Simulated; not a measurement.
SnSe in space group Pnma (No. 62; Sn on 4c, Se on 4c) is relaxed with r²SCAN (plane waves, PAW). What lattice parameters of the conventional cell result?

a = 11.688 Å, b = 4.126 Å, c = 4.694 Å.

Give the free coordinates with the occupied sites.

In one choice of origin and axes:

```
atom  site  symmetry       x       y       z
----  ----  --------  ------  ------  ------
Sn      4c       .m.  0.1202  0.7500  0.1241
Se      4c       .m.  0.1480  0.2500  0.5118
```

Is it a metal or does it have a gap at this level?

A gap of 1.01 eV, indirect.

Measured, for comparison: gap (eV) 0.91 [compiled measured gap; temperature not stated; as given in Manish Kothakonda, Aaron D. Kaplan, Eric B. Isaacs et al., ACS Materials Au (2022), arXiv:2208.02841] against 1.01 (no spin–orbit coupling). The calculation is for a static lattice.

The cell was relaxed with r²SCAN under the symmetry of its start. A crystal of weakly bound layers computed without a dispersion correction: the cell and the soft elastic constants depend strongly on that. Scalar-relativistic: spin–orbit coupling is off unless named, which matters more the heavier the elements.

Potentials: the earlier of the program's two PAW sets. The files were generated under PBE; for other functionals the program regenerates the frozen cores, and for LDA and PBEsol the local potential too.
